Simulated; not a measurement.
## Litharge PbO: properties by level of theory

Reference values: lattice constant a 3.975 Å (measured, room temperature, not corrected to a static lattice, sources range from 3.964 to 3.975; as tabulated in Canepa et al. (2012), arXiv:1204.2842); lattice parameter c 5.023 Å (measured, room temperature, no zero-point or thermal correction, sources range from 4.995 to 5.023; as tabulated in Canepa et al. (2012), arXiv:1204.2842); formation enthalpy -1.137 eV/atom (measured, 298 K, not corrected to a static lattice; as tabulated in Friedrich et al. (2018), arXiv:1811.08952).

```json
[
 {"level (code)": "LDA", "lattice parameter a (Å)": "3.944", "lattice parameter c (Å)": "4.894", "enthalpy of formation (eV/atom)": "-1.288"},
 {"level (code)": "PBEsol", "lattice parameter a (Å)": "3.987", "lattice parameter c (Å)": "5.087", "enthalpy of formation (eV/atom)": "-1.112"},
 {"level (code)": "PBE-D4", "lattice parameter a (Å)": "4.037", "lattice parameter c (Å)": "4.954", "enthalpy of formation (eV/atom)": "-1.143"}
]
```

Differences from the reference values (errors of the level alone only where the reference is corrected to a static lattice):

```tsv
level	lattice constant a (%)	lattice parameter c (%)	formation enthalpy (eV/atom)
LDA	-0.78	-2.57	-0.151
PBEsol	+0.30	+1.27	+0.025
PBE-D4	+1.56	-1.37	-0.006
```

Nearest: lattice constant a, not ranked (reference at room or unstated temperature); lattice parameter c, not ranked (reference at room or unstated temperature); formation enthalpy, PBE-D4 or PBEsol.

Caveats: the cell comes from a level without a dispersion term, which matters for the spacing of layers, chains or molecules (LDA, PBEsol). With PBE-D4, a distance in the relaxed geometry lies near a switch of the dispersion term, which can move the cell. The program's density-functional and Hartree–Fock values are scalar-relativistic unless marked +SOC, with PAW data made under PBE.

Differences are worked out from the printed values.

Computed values are for the static lattice.

The program is a quantum-chemistry and plane-wave code.
